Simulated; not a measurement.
We consider chalcopyrite CdGeAs₂, described by LDA (plane waves, PAW).

Settings: plane-wave cutoff 520 eV, 8×8×8 k mesh, scalar-relativistic PAW data made under PBE.

Cell (measured lattice):

Space group I-42d (No. 122); a = 5.943 Å, b = 5.943 Å, c = 11.220 Å, α = 90.00°, β = 90.00°, γ = 90.00°

```json
[
 {"atom": "Cd", "site": "4a", "symmetry": "-4..", "x": "0.0000", "y": "0.0000", "z": "0.0000"},
 {"atom": "Ge", "site": "4b", "symmetry": "-4..", "x": "0.0000", "y": "0.0000", "z": "0.5000"},
 {"atom": "As", "site": "8d", "symmetry": ".2.", "x": "0.2745", "y": "0.2500", "z": "0.1250"}
]
```
(The calculation used a cell of 8 atoms; values per cell refer to that cell.)

**Question.** Give the computed Voigt–Reuss–Hill bulk modulus, Poisson ratio, Voigt–Reuss–Hill shear modulus (Hill average), elastic constant C13, elastic constant C11, elastic constant C12, elastic constant C33, elastic constant C44 and elastic constant C66.

**Answer.** 
* **Voigt–Reuss–Hill bulk modulus**: 58.9 GPa
* **Poisson ratio**: 0.279
* **Voigt–Reuss–Hill shear modulus (Hill average)**: 30.6 GPa
* **elastic constant C13**: 46.2 GPa
* **elastic constant C11**: 89.5 GPa
* **elastic constant C12**: 43.9 GPa
* **elastic constant C33**: 78.9 GPa
* **elastic constant C44**: 41.0 GPa
* **elastic constant C66**: 39.7 GPa

Measured, for comparison: Voigt–Reuss–Hill shear modulus 27.9 GPa (temperature not stated, not corrected to a static lattice, Hill average of measured single-crystal constants; as tabulated in Oses et al. (2018), arXiv:1811.08464); elastic constant C13 59.7 GPa, elastic constant C11 94.5 GPa, elastic constant C12 59.6 GPa, elastic constant C33 83.4 GPa, elastic constant C44 42.1 GPa, elastic constant C66 40.8 GPa (temperature not stated, not corrected to a static lattice; as tabulated in Oses et al. (2018), arXiv:1811.08464). Computed (rounded) less measured: Voigt–Reuss–Hill shear modulus +10 %, elastic constant C13 -23 %, elastic constant C11 -5 %, elastic constant C12 -26 %, elastic constant C33 -5 %, elastic constant C44 -3 %, elastic constant C66 -3 %.

Note: the cell was held at the measured lattice, where LDA puts it under a tension of 1.1 to 1.6 GPa. Such stretching as a rule lowers the bulk modulus, C12 and C13, so their values here aren't those of LDA's own, smaller cell.

Elastic constants are with the ions relaxed.

The computed numbers hold no vibrational or temperature effects.

Cost on a shared machine: about 2.4 core-hours (a rough figure).
